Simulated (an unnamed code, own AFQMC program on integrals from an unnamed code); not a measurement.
**BSiH+ (doublet): quantum Monte Carlo beside coupled cluster, 6-31G**

How near does AFQMC come to the top of the ladder for BSiH+ (doublet)?

Method: 6-31G, frozen cores; program: unnamed code, Gaussian basis, and an in-house AFQMC program on its integrals; all values are calculated.

Plan: Full CI; PBE (unrestricted); r2SCAN (unrestricted); PBE0 (unrestricted); B3LYP (unrestricted); wB97M-V (unrestricted); B2PLYP (unrestricted); CCSD(T) on UHF; Full CI; Full CI (quartet); CCSDT(Q) on UHF; CCSDTQ on UHF; CCSD(T) on UHF; Phaseless AFQMC, CISD trial on UHF; Phaseless AFQMC, single-determinant trial on UHF; Free-projection AFQMC, CISD trial on UHF; Phaseless AFQMC, CISD trial on UHF; Free-projection AFQMC, CISD trial on UHF.

## 1. The system

The geometry is a PBE0/def2-TZVP stationary point (not a proven minimum) of the parent state, kept for this charge and spin.

3 atoms, charge 1, spin multiplicity 2.

Atoms are counted from 1 here; the program's logs count them from 0.

Bond lengths: Si1–B2 1.895 Å, B2–H3 1.186 Å. Angles: Si1–B2–H3 180.0°.

As a file:

```
Si    0.0000    0.0000    1.6588
B     0.0000    0.0000   -0.2364
H     0.0000    0.0000   -1.4224
```

## 2. Full CI

in.yaml

```yaml
crystal:
  periodic: [false, false, false]
  atoms:
    - {symbol: Si, position_ang: [0.000000, 0.000000, 1.658754]}
    - {symbol: B, position_ang: [0.000000, 0.000000, -0.236394]}
    - {symbol: H, position_ang: [0.000000, 0.000000, -1.422360]}
basis:
  gaussian: {orbitals: 6-31G}
total_charge: 1
magnetization: {spin_polarized: false, initial_magnetization: 1}
correlation: {method: fci, electrons: outside_noble_gas}
```

The run is started by

```console
dft run in.yaml --threads 1 --pin off --events-out ev --progress --plain --max-ram 1843MiB
```

Output:

```text
Functional definition: HF
  name "HF"
  cite "Fock, Z. Phys. 61, 126 (1930) doi:10.1007/BF01340294"
  parent pbe
  exchange = exact_x
  correlation = 0
483 factors; integrals over basis functions are off by at most 1.5e-7 eV
mean field evaluation 1: about -8536.9572 eV, gradient 8.0e0 eV
mean field evaluation 2: about -8536.9592 eV, gradient 8.0e0 eV
mean field evaluation 4: about -8537.3642 eV, gradient 7.2e-1 eV
mean field evaluation 8: about -8537.3675 eV, gradient 9.0e-4 eV
mean field evaluation 16: about -8537.3675 eV, gradient 2.4e-6 eV
mean field evaluation 32: about -8532.4597 eV, gradient 1.8e0 eV
mean field -8537.36754977 eV, -313.7424706183 hartree, gradient 2.9e-6 eV, S^2 0.750000; 5 other end points of the search recorded, 0 dependent functions left out
mean field evaluation 64: about -8537.3862 eV, gradient 8.1e-3 eV
mean field evaluation 96: about -8537.3877 eV, gradient 6.3e-3 eV
6 core orbitals not correlated: weight in the atoms' cores, before any rotation towards them, 1.000 or more for the frozen orbitals, at most 0.000 for the correlated occupied ones
reference -8537.36754977 eV, -313.7424706183 hartree; 4, 3 occupied and 14, 15 virtual orbitals, 483 factors
state -8539.88963487 eV, -313.8351555363 hartree
Total energy: -8539.88963487 eV, -313.8351555363 hartree
```

It took 4.8 s on 1 thread of Intel Xeon 6975P-C (Granite Rapids), shared host.

From the report: 624,320 determinants, symmetry B1.

## 3. PBE (unrestricted)

Edit in.yaml of step 2 so:

```diff
@@ -9,3 +9,4 @@
 total_charge: 1
-magnetization: {spin_polarized: false, initial_magnetization: 1}
-correlation: {method: fci, electrons: outside_noble_gas}
+magnetization: {spin_polarized: true, initial_magnetization: 1}
+hamiltonian: {xc: {name: PBE}}
+output: {orbitals: {seedname: orbitals}}
```

Launched as before.

Output, cut to the lines that bear on the results:

```text
Functional definition: PBE
  name "PBE"
  cite "Perdew, Burke & Ernzerhof, Phys. Rev. Lett. 77, 3865 (1996) doi:10.1103/PhysRevLett.77.3865"
  parent pbe
[...]
298 factors; integrals over basis functions are off by at most 2.5e-4 eV
[...]
mean field -8551.09777740 eV, -314.2470471773 hartree, gradient 1.1e-5 eV, S^2 0.976757; 15 other end points of the search recorded, 0 dependent functions left out
reference -8551.09780482 eV, -314.2470481847 hartree; 10, 9 occupied and 14, 15 virtual orbitals, 298 factors
Total energy: -8551.09780482 eV, -314.2470481847 hartree
```

Wall time 1.4 s (1 thread of Intel Xeon 6975P-C (Granite Rapids), shared host).

From the report: ⟨S²⟩ of the determinant 0.977 (pure doublet: 0.75).

## 4. r2SCAN (unrestricted)

Edit in.yaml of step 3 so:

```diff
@@ -10,3 +10,2 @@
 magnetization: {spin_polarized: true, initial_magnetization: 1}
-hamiltonian: {xc: {name: PBE}}
-output: {orbitals: {seedname: orbitals}}
+hamiltonian: {xc: {name: r2SCAN}}
```

The command is unchanged.

Output, cut to the lines that bear on the results:

```text
Functional definition: r2SCAN
  name "r2SCAN"
  cite "Furness, Kaplan, Ning, Perdew & Sun, J. Phys. Chem. Lett. 11, 8208 (2020) doi:10.1021/acs.jpclett.0c02405"
  cite "Furness, Kaplan, Ning, Perdew & Sun, J. Phys. Chem. Lett. 11, 9248 (2020) doi:10.1021/acs.jpclett.0c03077"
  parent r2scan
[...]
298 factors; integrals over basis functions are off by at most 2.5e-4 eV
[...]
mean field -8554.94115100 eV, -314.3882885520 hartree, gradient 2.8e-5 eV, S^2 1.198545; 13 other end points of the search recorded, 0 dependent functions left out
reference -8554.94116092 eV, -314.3882889163 hartree; 10, 9 occupied and 14, 15 virtual orbitals, 298 factors
Total energy: -8554.94116092 eV, -314.3882889163 hartree
```

Run time: 2.7 s. Hardware: 1 thread of Intel Xeon 6975P-C (Granite Rapids), shared host.

From the report: ⟨S²⟩ of the determinant 1.199 (pure doublet: 0.75).

## 5. PBE0 (unrestricted)

Edit in.yaml of step 4 so:

```diff
@@ -10,2 +10,3 @@
 magnetization: {spin_polarized: true, initial_magnetization: 1}
-hamiltonian: {xc: {name: r2SCAN}}
+hamiltonian: {xc: {name: PBE0}}
+output: {orbitals: {seedname: orbitals}}
```

The command is unchanged.

Output, cut to the lines that bear on the results:

```text
Functional definition: PBE0
  name "PBE0"
  cite "Adamo & Barone, J. Chem. Phys. 110, 6158 (1999) doi:10.1063/1.478522"
  cite "Perdew, Burke & Ernzerhof, Phys. Rev. Lett. 77, 3865 (1996) doi:10.1103/PhysRevLett.77.3865"
  parent pbe
[...]
298 factors; integrals over basis functions are off by at most 2.5e-4 eV
[...]
mean field -8551.94994656 eV, -314.2783638162 hartree, gradient 1.3e-5 eV, S^2 0.941446; 4 other end points of the search recorded, 0 dependent functions left out
reference -8551.94996713 eV, -314.2783645722 hartree; 10, 9 occupied and 14, 15 virtual orbitals, 298 factors
Total energy: -8551.94996713 eV, -314.2783645722 hartree
```

Wall time 0.78 s (1 thread of Intel Xeon 6975P-C (Granite Rapids), shared host).

From the report: ⟨S²⟩ of the determinant 0.941 (pure doublet: 0.75).

## 6. B3LYP (unrestricted)

Edit in.yaml of step 5 so:

```diff
@@ -10,3 +10,2 @@
 magnetization: {spin_polarized: true, initial_magnetization: 1}
-hamiltonian: {xc: {name: PBE0}}
-output: {orbitals: {seedname: orbitals}}
+hamiltonian: {xc: {name: B3LYP}}
```

Launched as before.

Output, cut to the lines that bear on the results:

```text
Functional definition: B3LYP
  name "B3LYP"
  cite "Stephens, Devlin, Chabalowski & Frisch, J. Phys. Chem. 98, 11623 (1994) doi:10.1021/j100096a001"
  cite "Becke, Phys. Rev. A 38, 3098 (1988) doi:10.1103/PhysRevA.38.3098"
  cite "Lee, Yang & Parr, Phys. Rev. B 37, 785 (1988) doi:10.1103/PhysRevB.37.785"
  cite "Vosko, Wilk & Nusair, Can. J. Phys. 58, 1200 (1980) doi:10.1139/p80-159"
[...]
298 factors; integrals over basis functions are off by at most 2.5e-4 eV
[...]
mean field -8557.08415768 eV, -314.4670425948 hartree, gradient 2.1e-6 eV, S^2 0.751177; 2 other end points of the search recorded, 0 dependent functions left out
reference -8557.08433298 eV, -314.4670490371 hartree; 10, 9 occupied and 14, 15 virtual orbitals, 298 factors
Total energy: -8557.08433298 eV, -314.4670490371 hartree
```

Wall time 0.72 s (1 thread of Intel Xeon 6975P-C (Granite Rapids), shared host).

From the report: ⟨S²⟩ of the determinant 0.751 (pure doublet: 0.75).

## 7. wB97M-V (unrestricted)

Edit in.yaml of step 6 so:

```diff
@@ -10,2 +10,3 @@
 magnetization: {spin_polarized: true, initial_magnetization: 1}
-hamiltonian: {xc: {name: B3LYP}}
+hamiltonian: {xc: {name: wB97M-V}}
+output: {orbitals: {seedname: orbitals}}
```

Same command.

Output, cut to the lines that bear on the results:

```text
Functional definition: wB97M-V
  name "wB97M-V"
  cite "Mardirossian & Head-Gordon, J. Chem. Phys. 144, 214110 (2016) doi:10.1063/1.4952647"
  cite "Becke, J. Chem. Phys. 107, 8554 (1997) doi:10.1063/1.475007"
  cite "Vydrov & Van Voorhis, J. Chem. Phys. 133, 244103 (2010) doi:10.1063/1.3521275"
  # Of w^i u^j: cxij and so on, Table III.
[...]
  gx(w, u) = 1 - cx + cx01*u + cx10*w
  gss(w, u) = css00 + css04*u^4 + css10*w + css20*w^2 + css43*w^4*u^3
  gos(w, u) = cos00 + cos10*w + (cos20 + cos21*u)*w^2 + (cos60 + cos61*u)*w^6
[...]
      + integral(e_c_pw_mod_opposite_spin*gos(b97_w_opposite, b97_u_opposite)) + vv10(b, c)
298 factors; integrals over basis functions are off by at most 2.5e-4 eV
116 factors; integrals over basis functions are off by at most 7.6e-6 eV
[...]
mean field -8555.64287852 eV, -314.4140765625 hartree, gradient 1.7e-5 eV, S^2 0.750699; 1 other end points of the search recorded, 0 dependent functions left out
reference -8555.64290915 eV, -314.4140776883 hartree; 10, 9 occupied and 14, 15 virtual orbitals, 298 factors
Total energy: -8555.64290915 eV, -314.4140776883 hartree
```

It took 1.6 s on 1 thread of Intel Xeon 6975P-C (Granite Rapids), shared host.

From the report: ⟨S²⟩ of the determinant 0.751 (pure doublet: 0.75).

## 8. B2PLYP (unrestricted)

Edit in.yaml of step 7 so:

```diff
@@ -10,3 +10,3 @@
 magnetization: {spin_polarized: true, initial_magnetization: 1}
-hamiltonian: {xc: {name: wB97M-V}}
-output: {orbitals: {seedname: orbitals}}
+hamiltonian: {xc: {name: B2PLYP}}
+correlation: {electrons: outside_noble_gas}
```

Launched as before.

Output, cut to the lines that bear on the results:

```text
Functional definition: B2PLYP
  name "B2PLYP"
  cite "Grimme, J. Chem. Phys. 124, 034108 (2006) doi:10.1063/1.2148954"
  cite "Becke, Phys. Rev. A 38, 3098 (1988) doi:10.1103/PhysRevA.38.3098"
  cite "Lee, Yang & Parr, Phys. Rev. B 37, 785 (1988) doi:10.1103/PhysRevB.37.785"
[...]
298 factors; integrals over basis functions are off by at most 2.5e-4 eV
[...]
mean field -8551.14333850 eV, -314.2487215166 hartree, gradient 9.6e-7 eV, S^2 0.866066; 4 other end points of the search recorded, 0 dependent functions left out
6 core orbitals not correlated: weight in the atoms' cores, before any rotation towards them, 1.000 or more for the frozen orbitals, at most 0.000 for the correlated occupied ones
reference -8551.14344974 eV, -314.2487256047 hartree; 4, 3 occupied and 14, 15 virtual orbitals, 298 factors
second order -2.21527948 eV of doubles, -0.00000000 eV of singles
Total energy: -8551.74157520 eV, -314.2707063100 hartree
```

Run time: 0.81 s. Hardware: 1 thread of Intel Xeon 6975P-C (Granite Rapids), shared host.

From the report: ⟨S²⟩ of the determinant 0.866 (pure doublet: 0.75).

## 9. CCSD(T) on UHF

Edit in.yaml of step 8 so:

```diff
@@ -10,3 +10,2 @@
 magnetization: {spin_polarized: true, initial_magnetization: 1}
-hamiltonian: {xc: {name: B2PLYP}}
-correlation: {electrons: outside_noble_gas}
+correlation: {method: ccsd_t, electrons: outside_noble_gas, hamiltonian_folder: ham}
```

The command is unchanged.

Output, cut to the lines that bear on the results:

```text
Functional definition: HF
  name "HF"
  cite "Fock, Z. Phys. 61, 126 (1930) doi:10.1007/BF01340294"
  parent pbe
[...]
298 factors; integrals over basis functions are off by at most 2.5e-4 eV
[...]
mean field -8537.46265012 eV, -313.7459654920 hartree, gradient 1.3e-6 eV, S^2 1.128376; 12 other end points of the search recorded, 0 dependent functions left out
determinant -8537.46265012 eV, -313.7459654920 hartree, with singles and doubles -8539.77182061 eV, -313.8308259423 hartree
determinant -8536.33424539 eV, -313.7044973827 hartree, with singles and doubles -8538.93142432 eV, -313.7999419483 hartree
determinant -8536.04196026 eV, -313.6937561025 hartree, with singles and doubles -8538.96481535 eV, -313.8011690460 hartree
determinant -8535.76619696 eV, -313.6836219882 hartree, with singles and doubles -8538.22217581 eV, -313.7738775462 hartree
determinant -8537.38621042 eV, -313.7431563847 hartree, with singles and doubles -8539.81704735 eV, -313.8324879943 hartree
6 core orbitals not correlated: weight in the atoms' cores, before any rotation towards them, 1.000 or more for the frozen orbitals, at most 0.000 for the correlated occupied ones
reference -8537.46265012 eV, -313.7459654920 hartree; 4, 3 occupied and 14, 15 virtual orbitals, 298 factors
second order -1.58510124 eV of doubles, -0.00000000 eV of singles
cycle   1  -2.31126415 eV  change   -2.1e-3 eV  update   7.7e-3
[...]
cycle  18  -2.34608526 eV  change   -1.1e-6 eV  update   1.8e-6
perturbative correction -0.05115480 eV, -0.0018799041 hartree
Total energy: -8539.85989018 eV, -313.8340624393 hartree
```

Run time: 0.84 s. Hardware: 1 thread of Intel Xeon 6975P-C (Granite Rapids), shared host.

From the report: ⟨S²⟩ of the determinant 1.128 (pure doublet: 0.75); correlation -2.3972 eV; T1 0.088; largest double amplitude 0.10.

This run also writes the integrals to the folder ham.

## 10. Full CI

in.yaml

```yaml
hamiltonian:
  integrals:
    folder: ../ham
correlation: {method: fci}
```

The command is unchanged.

Output:

```text
Functional definition: HF
  name "HF"
  cite "Fock, Z. Phys. 61, 126 (1930) doi:10.1007/BF01340294"
  parent pbe
  exchange = exact_x
  correlation = 0
reference -8537.46265012 eV, -313.7459654920 hartree; 4, 3 occupied and 14, 15 virtual orbitals, 298 factors
state -8539.88961415 eV, -313.8351547748 hartree
Total energy: -8539.88961415 eV, -313.8351547748 hartree
```

Run time: 31 s. Hardware: 1 thread of Intel Xeon 6975P-C (Granite Rapids), shared host; peak memory 0.52 GiB.

From the report: 2,496,960 determinants.

## 11. Full CI (quartet)

in.yaml

```yaml
crystal:
  periodic: [false, false, false]
  atoms:
    - {symbol: Si, position_ang: [0.000000, 0.000000, 1.658754]}
    - {symbol: B, position_ang: [0.000000, 0.000000, -0.236394]}
    - {symbol: H, position_ang: [0.000000, 0.000000, -1.422360]}
basis:
  gaussian: {orbitals: 6-31G}
total_charge: 1
magnetization: {spin_polarized: false, initial_magnetization: 3}
correlation: {method: fci, electrons: outside_noble_gas}
```

Same command.

Output:

```text
Functional definition: HF
  name "HF"
  cite "Fock, Z. Phys. 61, 126 (1930) doi:10.1007/BF01340294"
  parent pbe
  exchange = exact_x
  correlation = 0
484 factors; integrals over basis functions are off by at most 1.5e-7 eV
mean field evaluation 1: about -8535.9326 eV, gradient 9.2e0 eV
mean field evaluation 2: about -8535.9377 eV, gradient 9.2e0 eV
mean field evaluation 4: about -8537.1316 eV, gradient 2.3e0 eV
mean field evaluation 8: about -8537.3821 eV, gradient 1.3e-1 eV
mean field -8537.38400640 eV, -313.7430753887 hartree, gradient 2.2e-6 eV, S^2 3.750000; 0 other end points of the search recorded, 0 dependent functions left out
mean field evaluation 16: about -8535.9790 eV, gradient 8.8e0 eV
6 core orbitals not correlated: weight in the atoms' cores, before any rotation towards them, 1.000 or more for the frozen orbitals, at most 0.000 for the correlated occupied ones
reference -8537.38400640 eV, -313.7430753887 hartree; 5, 2 occupied and 13, 16 virtual orbitals, 484 factors
state -8539.72410195 eV, -313.8290723139 hartree
Total energy: -8539.72410195 eV, -313.8290723139 hartree
```

Run time: 2.3 s. Hardware: 1 thread of Intel Xeon 6975P-C (Granite Rapids), shared host.

From the report: 331,072 determinants, symmetry A2.

## 12. CCSDT(Q) on UHF

Edit in.yaml of step 11 so:

```diff
@@ -9,3 +9,3 @@
 total_charge: 1
-magnetization: {spin_polarized: false, initial_magnetization: 3}
-correlation: {method: fci, electrons: outside_noble_gas}
+magnetization: {spin_polarized: true, initial_magnetization: 1}
+correlation: {method: ccsdt_q, electrons: outside_noble_gas}
```

Launched as before.

Output, cut to the lines that bear on the results:

```text
Functional definition: HF
  name "HF"
  cite "Fock, Z. Phys. 61, 126 (1930) doi:10.1007/BF01340294"
  parent pbe
[...]
483 factors; integrals over basis functions are off by at most 1.5e-7 eV
[...]
mean field -8537.46266430 eV, -313.7459660129 hartree, gradient 1.8e-6 eV, S^2 1.128388; 12 other end points of the search recorded, 0 dependent functions left out
determinant -8537.46266430 eV, -313.7459660129 hartree, with singles and doubles -8539.77184209 eV, -313.8308267317 hartree
determinant -8536.33427042 eV, -313.7044983027 hartree, with singles and doubles -8538.93146464 eV, -313.7999434299 hartree
determinant -8536.04199371 eV, -313.6937573317 hartree, with singles and doubles -8538.96486062 eV, -313.8011707095 hartree
determinant -8535.76621097 eV, -313.6836225031 hartree, with singles and doubles -8538.22218323 eV, -313.7738778189 hartree
determinant -8537.38621871 eV, -313.7431566893 hartree, with singles and doubles -8539.81706835 eV, -313.8324887660 hartree
6 core orbitals not correlated: weight in the atoms' cores, before any rotation towards them, 1.000 or more for the frozen orbitals, at most 0.000 for the correlated occupied ones
reference -8537.46266430 eV, -313.7459660129 hartree; 4, 3 occupied and 14, 15 virtual orbitals, 483 factors
second order -1.58512096 eV of doubles, -0.00000000 eV of singles
cycle   1  -1.99804087 eV  change   -4.1e-1 eV  update   6.9e-2
[...]
cycle  35  -2.42265727 eV  change   -6.4e-7 eV  update   2.8e-7
perturbative correction -0.00296128 eV, -0.0001088250 hartree
Total energy: -8539.88828285 eV, -313.8351058505 hartree
```

Wall time 2.3 s (1 thread of Intel Xeon 6975P-C (Granite Rapids), shared host).

From the report: ⟨S²⟩ of the determinant 1.128 (pure doublet: 0.75); correlation -2.4256 eV; T1 0.104; largest double amplitude 0.13.

## 13. CCSDTQ on UHF

Edit in.yaml of step 12 so:

```diff
@@ -10,2 +10,2 @@
 magnetization: {spin_polarized: true, initial_magnetization: 1}
-correlation: {method: ccsdt_q, electrons: outside_noble_gas}
+correlation: {method: ccsdtq, electrons: outside_noble_gas}
```

Same command.

Output, cut to the lines that bear on the results:

```text
Functional definition: HF
  name "HF"
  cite "Fock, Z. Phys. 61, 126 (1930) doi:10.1007/BF01340294"
  parent pbe
[...]
483 factors; integrals over basis functions are off by at most 1.5e-7 eV
[...]
mean field -8537.46266430 eV, -313.7459660129 hartree, gradient 1.8e-6 eV, S^2 1.128388; 12 other end points of the search recorded, 0 dependent functions left out
determinant -8537.46266430 eV, -313.7459660129 hartree, with singles and doubles -8539.77184209 eV, -313.8308267317 hartree
determinant -8536.33427042 eV, -313.7044983027 hartree, with singles and doubles -8538.93146464 eV, -313.7999434299 hartree
determinant -8536.04199371 eV, -313.6937573317 hartree, with singles and doubles -8538.96486062 eV, -313.8011707095 hartree
determinant -8535.76621097 eV, -313.6836225031 hartree, with singles and doubles -8538.22218323 eV, -313.7738778189 hartree
determinant -8537.38621871 eV, -313.7431566893 hartree, with singles and doubles -8539.81706835 eV, -313.8324887660 hartree
6 core orbitals not correlated: weight in the atoms' cores, before any rotation towards them, 1.000 or more for the frozen orbitals, at most 0.000 for the correlated occupied ones
reference -8537.46266430 eV, -313.7459660129 hartree; 4, 3 occupied and 14, 15 virtual orbitals, 483 factors
second order -1.58512096 eV of doubles, -0.00000000 eV of singles
cycle   1  -1.99804087 eV  change   -4.1e-1 eV  update   6.9e-2
[...]
cycle  37  -2.42682421 eV  change   -3.3e-7 eV  update   8.4e-7
Total energy: -8539.88948851 eV, -313.8351501577 hartree
```

It took 17 s on 1 thread of Intel Xeon 6975P-C (Granite Rapids), shared host.

From the report: ⟨S²⟩ of the determinant 1.128 (pure doublet: 0.75); correlation -2.4268 eV; T1 0.107; largest double amplitude 0.13.

## 14. CCSD(T) on UHF

Edit in.yaml of step 13 so:

```diff
@@ -7,5 +7,5 @@
 basis:
-  gaussian: {orbitals: 6-31G}
+  gaussian: {orbitals: def2-TZVPP}
 total_charge: 1
 magnetization: {spin_polarized: true, initial_magnetization: 1}
-correlation: {method: ccsdtq, electrons: outside_noble_gas}
+correlation: {method: ccsd_t, electrons: outside_noble_gas}
```

The command is unchanged.

Output, cut to the lines that bear on the results:

```text
Functional definition: HF
  name "HF"
  cite "Fock, Z. Phys. 61, 126 (1930) doi:10.1007/BF01340294"
  parent pbe
[...]
514 factors; integrals over basis functions are off by at most 1.2e-3 eV
[...]
mean field -8539.21229494 eV, -313.8102637530 hartree, gradient 5.5e-6 eV, S^2 1.183386; 13 other end points of the search recorded, 0 dependent functions left out
determinant -8539.21229494 eV, -313.8102637530 hartree, with singles and doubles -8543.61828973 eV, -313.9721810749 hartree
determinant -8537.98583083 eV, -313.7651920285 hartree, with singles and doubles -8542.32095145 eV, -313.9245047726 hartree
determinant -8537.85964346 eV, -313.7605547281 hartree, with singles and doubles -8542.26005888 eV, -313.9222670120 hartree
determinant -8537.19041553 eV, -313.7359610552 hartree, with singles and doubles -8541.67412077 eV, -313.9007341836 hartree
determinant -8536.88544749 eV, -313.7247536866 hartree, with singles and doubles -8541.73812361 eV, -313.9030862444 hartree
determinant -8539.11638906 eV, -313.8067392768 hartree, with singles and doubles -8543.69471634 eV, -313.9749897012 hartree
6 core orbitals not correlated: weight in the atoms' cores, before any rotation towards them, 1.000 or more for the frozen orbitals, at most 0.000 for the correlated occupied ones
reference -8539.21229494 eV, -313.8102637530 hartree; 4, 3 occupied and 77, 78 virtual orbitals, 514 factors
second order -3.29912801 eV of doubles, -0.00000000 eV of singles
cycle   1  -4.30456191 eV  change   -3.0e-1 eV  update   2.6e-2
[...]
cycle  14  -4.36295396 eV  change    1.1e-6 eV  update   7.0e-6
perturbative correction -0.16024784 eV, -0.0058889994 hartree
Total energy: -8543.73549674 eV, -313.9764883531 hartree
```

Wall time 8 s (1 thread of Intel Xeon 6975P-C (Granite Rapids), shared host); peak memory 0.33 GiB.

From the report: ⟨S²⟩ of the determinant 1.183 (pure doublet: 0.75); correlation -4.5232 eV; T1 0.099; largest double amplitude 0.08.

(Continued in part 2 of 2.)
